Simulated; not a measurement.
**AlH6NSi: a spread of methods and bases**

Aim: run AlH6NSi under a spread of inputs, and see what each costs and gives.

The runs use an electronic-structure code, Gaussian basis; the settings change from run to run.

1 further run of the same task is left out (it didn't finish).

### Step 1. The relaxed structure

An earlier PBE0-D4 in a triple-zeta def2 set relaxation fixed the geometry.

SMILES `N[SiH2][AlH2]`, 9 atoms, charge 0, spin multiplicity 1.

Atoms are counted from 1 here; the program's logs count them from 0.

Bond lengths: N1–Si2 1.731 Å, N1–H4 1.007 Å, N1–H5 1.008 Å, Si2–Al3 2.458 Å, Si2–H6 1.493 Å, Si2–H7 1.503 Å, Al3–H8 1.590 Å, Al3–H9 1.593 Å. Angles: Si2–N1–H4 119.2°, Si2–N1–H5 120.2°, H4–N1–H5 110.6°, N1–Si2–Al3 109.3°, N1–Si2–H6 107.6°, N1–Si2–H7 114.7°, Al3–Si2–H6 111.4°, Al3–Si2–H7 109.4°, H6–Si2–H7 104.3°, Si2–Al3–H8 121.3°, Si2–Al3–H9 120.4°, H8–Al3–H9 118.3°.

As a file:

```xyz
9
AlH6NSi
N    -1.16942    0.83402   -0.84635
Si    0.46290    0.55244   -0.34493
Al    0.50984   -1.29673    1.27302
H    -1.78002    0.04771   -0.99727
H    -1.37887    1.57581   -1.49610
H     0.97425    1.81804    0.25985
H     1.42353    0.26222   -1.46420
H     1.77987   -1.55576    2.19431
H    -0.73368   -2.28404    1.40456
```

### Step 2. wB97M-V/cc-pVTZ-DK

This run has atoms shaken by 0.15 Å.

The input, in.yaml:

```yaml
crystal:
  periodic: [false, false, false]
  atoms:
    - {symbol: N, position_ang: [-1.168059, 0.874104, -0.788319]}
    - {symbol: Si, position_ang: [0.674802, 0.596961, -0.467583]}
    - {symbol: Al, position_ang: [0.311031, -1.284903, 1.206269]}
    - {symbol: H, position_ang: [-1.685016, 0.092377, -1.115005]}
    - {symbol: H, position_ang: [-1.432908, 1.460989, -1.665409]}
    - {symbol: H, position_ang: [0.916344, 1.874375, 0.248631]}
    - {symbol: H, position_ang: [1.206824, 0.341960, -1.522782]}
    - {symbol: H, position_ang: [1.624662, -1.383361, 2.514614]}
    - {symbol: H, position_ang: [-0.766698, -2.283968, 1.280251]}
basis:
  gaussian: {orbitals: cc-pVTZ-DK}
hamiltonian: {xc: {name: wB97M-V}}
```

Command:

```
> dft run in.yaml --threads 2 --pin off --events-out ev --progress --plain --max-ram 4352MiB
```

Output, shortened:

```text
Functional definition: wB97M-V
  name "wB97M-V"
  cite "Mardirossian & Head-Gordon, J. Chem. Phys. 144, 214110 (2016) doi:10.1063/1.4952647"
  cite "Becke, J. Chem. Phys. 107, 8554 (1997) doi:10.1063/1.475007"
  cite "Vydrov & Van Voorhis, J. Chem. Phys. 133, 244103 (2010) doi:10.1063/1.3521275"
  # Of w^i u^j: cxij and so on, Table III.
[...]
  gx(w, u) = 1 - cx + cx01*u + cx10*w
  gss(w, u) = css00 + css04*u^4 + css10*w + css20*w^2 + css43*w^4*u^3
  gos(w, u) = cos00 + cos10*w + (cos20 + cos21*u)*w^2 + (cos60 + cos61*u)*w^6
[...]
      + integral(e_c_pw_mod_opposite_spin*gos(b97_w_opposite, b97_u_opposite)) + vv10(b, c)
1093 factors; their error is unknown
268 factors; integrals over basis functions are off by at most 1.7e-5 eV
[...]
mean field -16088.05724130 eV, -591.2251987409 hartree, gradient 7.8e-5 eV, S^2 0.000000; 0 other end points of the search recorded, 0 dependent functions left out
reference -16088.05730061 eV, -591.2252009205 hartree; 20, 20 occupied and 162, 162 virtual orbitals, 1093 factors
Total energy: -16088.05730061 eV, -591.2252009205 hartree
Relativity: scalar
```

It took 7 s on 2 threads of AMD EPYC 7B13, shared host; peak memory 0.39 GiB.

### Step 3. PBE0-DH/def2-TZVPP

This run has finite nuclei.

The input, in.yaml:

```yaml
crystal:
  periodic: [false, false, false]
  atoms:
    - {symbol: N, position_ang: [-1.169423, 0.834019, -0.846348]}
    - {symbol: Si, position_ang: [0.462896, 0.552438, -0.344926]}
    - {symbol: Al, position_ang: [0.509841, -1.296728, 1.273021]}
    - {symbol: H, position_ang: [-1.780023, 0.047707, -0.997267]}
    - {symbol: H, position_ang: [-1.378865, 1.575809, -1.496099]}
    - {symbol: H, position_ang: [0.974254, 1.818040, 0.259847]}
    - {symbol: H, position_ang: [1.423528, 0.262217, -1.464199]}
    - {symbol: H, position_ang: [1.779868, -1.555758, 2.194307]}
    - {symbol: H, position_ang: [-0.733678, -2.284044, 1.404563]}
basis:
  gaussian: {orbitals: def2-TZVPP, nuclear_model: gaussian}
hamiltonian: {xc: {name: PBE0-DH}}
```

The command is unchanged.

Output, shortened:

```text
Functional definition: PBE0-DH
  name "PBE0-DH"
  cite "Brémond & Adamo, J. Chem. Phys. 135, 024106 (2011) doi:10.1063/1.3604569"
  cite "Perdew, Burke & Ernzerhof, Phys. Rev. Lett. 77, 3865 (1996) doi:10.1103/PhysRevLett.77.3865"
[...]
1142 factors; integrals over basis functions are off by at most 9.7e-4 eV
[...]
mean field -16052.16088387 eV, -589.9060319368 hartree, gradient 3.1e-6 eV, S^2 0.000000; 0 other end points of the search recorded, 0 dependent functions left out
11 core orbitals not correlated: weight in the atoms' cores, before any rotation towards them, 1.000 or more for the frozen orbitals, at most 0.000 for the correlated occupied ones
reference -16052.16090800 eV, -589.9060328234 hartree; 9, 9 occupied and 179, 179 virtual orbitals, 1142 factors
second order -14.24429929 eV of doubles, -0.00000000 eV of singles
Total energy: -16053.94144541 eV, -589.9714663663 hartree
```

Run time: 3.8 s. Hardware: 2 threads of AMD EPYC 7B13, shared host; peak memory 0.39 GiB.

### Step 4. B2PLYP/def2-TZVPD

This run has the search for lower states set to light.

in.yaml, as its differences from that of step 3:

```diff
@@ -13,3 +13,5 @@
 basis:
-  gaussian: {orbitals: def2-TZVPP, nuclear_model: gaussian}
-hamiltonian: {xc: {name: PBE0-DH}}
+  gaussian: {orbitals: def2-TZVPD}
+hamiltonian: {xc: {name: B2PLYP}}
+scf: {lower_state_search: light}
+output: {forces: true}
```

Same command.

Output, shortened:

```text
Functional definition: B2PLYP
  name "B2PLYP"
  cite "Grimme, J. Chem. Phys. 124, 034108 (2006) doi:10.1063/1.2148954"
  cite "Becke, Phys. Rev. A 38, 3098 (1988) doi:10.1103/PhysRevA.38.3098"
  cite "Lee, Yang & Parr, Phys. Rev. B 37, 785 (1988) doi:10.1103/PhysRevB.37.785"
[...]
1231 factors; integrals over basis functions are off by at most 1.0e-3 eV
[...]
mean field -16051.75747938 eV, -589.8912070954 hartree, gradient 3.5e-6 eV, S^2 0.000000; 0 other end points of the search recorded, 0 dependent functions left out
11 core orbitals not correlated: weight in the atoms' cores, before any rotation towards them, 1.000 or more for the frozen orbitals, at most 0.000 for the correlated occupied ones
reference -16051.75767729 eV, -589.8912143684 hartree; 9, 9 occupied and 157, 157 virtual orbitals, 1231 factors
second order -13.63331928 eV of doubles, -0.00000000 eV of singles
[...]
Total energy: -16055.43867350 eV, -590.0264884839 hartree
Atom 0 at    -1.169423     0.834019    -0.846348 Å, force    -0.052119     0.027982    -0.030766 eV/Å
Atom 1 at     0.462896     0.552438    -0.344926 Å, force     0.303328     0.057894     0.032042 eV/Å
Atom 2 at     0.509841    -1.296728     1.273021 Å, force    -0.000290    -0.123781     0.099992 eV/Å
Atom 3 at    -1.780023     0.047707    -0.997267 Å, force    -0.058510    -0.012868    -0.018746 eV/Å
Atom 4 at    -1.378865     1.575809    -1.496099 Å, force    -0.049026     0.024995    -0.032170 eV/Å
Atom 5 at     0.974254     1.818040     0.259847 Å, force    -0.051634    -0.092639    -0.062396 eV/Å
Atom 6 at     1.423528     0.262217    -1.464199 Å, force    -0.092778     0.035542     0.079665 eV/Å
Atom 7 at     1.779868    -1.555758     2.194307 Å, force    -0.085548     0.016959    -0.061513 eV/Å
Atom 8 at    -0.733678    -2.284044     1.404563 Å, force     0.086578     0.065915    -0.006108 eV/Å
Dipole moment:    -0.158877    -0.010767    -0.185028 e Å
```

Wall time 10 s (2 threads of AMD EPYC 7B13, shared host); peak memory 0.59 GiB.

Largest force 0.310 eV/Å, dipole 1.17 D.

### Step 5. CAM-B3LYP/aug-cc-pVTZ

Set apart from the defaults: charge +1, multiplicity 2, a grid of angular degree 23.

in.yaml, as its differences from that of step 4:

```diff
@@ -13,5 +13,5 @@
 basis:
-  gaussian: {orbitals: def2-TZVPD}
-hamiltonian: {xc: {name: B2PLYP}}
-scf: {lower_state_search: light}
-output: {forces: true}
+  gaussian: {orbitals: aug-cc-pVTZ, final_grid: {core_spheres: 8, valence_spheres: 7, degree: 23}}
+total_charge: 1
+magnetization: {spin_polarized: true, initial_magnetization: 1}
+hamiltonian: {xc: {name: CAM-B3LYP}}
```

Same command.

Output, shortened:

```text
Functional definition: CAM-B3LYP
  name "CAM-B3LYP"
  cite "Yanai, Tew & Handy, Chem. Phys. Lett. 393, 51 (2004) doi:10.1016/j.cplett.2004.06.011"
  cite "Iikura, Tsuneda, Yanai & Hirao, J. Chem. Phys. 115, 3540 (2001) doi:10.1063/1.1383587"
  cite "Becke, Phys. Rev. A 38, 3098 (1988) doi:10.1103/PhysRevA.38.3098"
  cite "Lee, Yang & Parr, Phys. Rev. B 37, 785 (1988) doi:10.1103/PhysRevB.37.785"
  cite "Vosko, Wilk & Nusair, Can. J. Phys. 58, 1200 (1980) doi:10.1139/p80-159"
[...]
  # Exact exchange under (alpha + beta erf(omega r))/r, Becke's under what is left of 1/r.
[...]
1290 factors; their error is unknown
543 factors; integrals over basis functions are off by at most 4.0e-5 eV
[...]
mean field -16053.77126311 eV, -589.9652122822 hartree, gradient 4.4e-5 eV, S^2 0.761665; 4 other end points of the search recorded, 0 dependent functions left out
reference -16053.77139991 eV, -589.9652173096 hartree; 20, 19 occupied and 264, 265 virtual orbitals, 1290 factors
Total energy: -16053.77139991 eV, -589.9652173096 hartree
```

Wall time 24 s (2 threads of AMD EPYC 7B13, shared host); peak memory 1.5 GiB.

⟨S²⟩ 0.762.

### Step 6. HSE06/aug-cc-pVTZ

Options: D3(BJ) dispersion, the search for lower states set to light.

in.yaml, as its differences from that of step 5:

```diff
@@ -13,5 +13,5 @@
 basis:
-  gaussian: {orbitals: aug-cc-pVTZ, final_grid: {core_spheres: 8, valence_spheres: 7, degree: 23}}
-total_charge: 1
-magnetization: {spin_polarized: true, initial_magnetization: 1}
-hamiltonian: {xc: {name: CAM-B3LYP}}
+  gaussian: {orbitals: aug-cc-pVTZ}
+hamiltonian: {xc: {name: HSE06}, dispersion: d3bj}
+scf: {lower_state_search: light}
+output: {forces: true}
```

Launched as before.

Output, shortened:

```text
Functional definition: HSE06
  name "HSE06"
  cite "Heyd, Scuseria & Ernzerhof, J. Chem. Phys. 118, 8207 (2003) doi:10.1063/1.1564060"
  cite "Krukau, Vydrov, Izmaylov & Scuseria, J. Chem. Phys. 125, 224106 (2006) doi:10.1063/1.2404663"
  cite "Heyd & Scuseria, J. Chem. Phys. 120, 7274 (2004) doi:10.1063/1.1668634"
  cite "Ernzerhof & Perdew, J. Chem. Phys. 109, 3313 (1998) doi:10.1063/1.476928"
  cite "Perdew, Burke & Ernzerhof, Phys. Rev. Lett. 77, 3865 (1996) doi:10.1103/PhysRevLett.77.3865"
  parent pbe
[...]
  # The whole range is PBE's own exchange, as in plane waves. The composition of these papers is wPBEh.
[...]
1298 factors; their error is unknown
134 factors; integrals over basis functions are off by at most 2.4e-6 eV
[...]
Total energy: -16054.82409937 eV, -590.0039033013 hartree
Atom 0 at    -1.169423     0.834019    -0.846348 Å, force    -0.182250     0.041288    -0.069063 eV/Å
Atom 1 at     0.462896     0.552438    -0.344926 Å, force     0.142996    -0.058162     0.082198 eV/Å
Atom 2 at     0.509841    -1.296728     1.273021 Å, force     0.003969     0.000951    -0.003196 eV/Å
Atom 3 at    -1.780023     0.047707    -0.997267 Å, force     0.001392     0.021804    -0.006299 eV/Å
Atom 4 at    -1.378865     1.575809    -1.496099 Å, force    -0.011356    -0.021106     0.002368 eV/Å
Atom 5 at     0.974254     1.818040     0.259847 Å, force     0.014917     0.045735     0.016440 eV/Å
Atom 6 at     1.423528     0.262217    -1.464199 Å, force     0.029051    -0.006459    -0.043282 eV/Å
Atom 7 at     1.779868    -1.555758     2.194307 Å, force     0.024545    -0.005916     0.017447 eV/Å
Atom 8 at    -0.733678    -2.284044     1.404563 Å, force    -0.023263    -0.018135     0.003386 eV/Å
Dipole moment:    -0.160390    -0.007554    -0.187242 e Å
```

It took 8 s on 2 threads of AMD EPYC 7B13, shared host; peak memory 0.92 GiB.

Largest force 0.199 eV/Å, dipole 1.18 D.

(Part 1 of 2 ends here.)
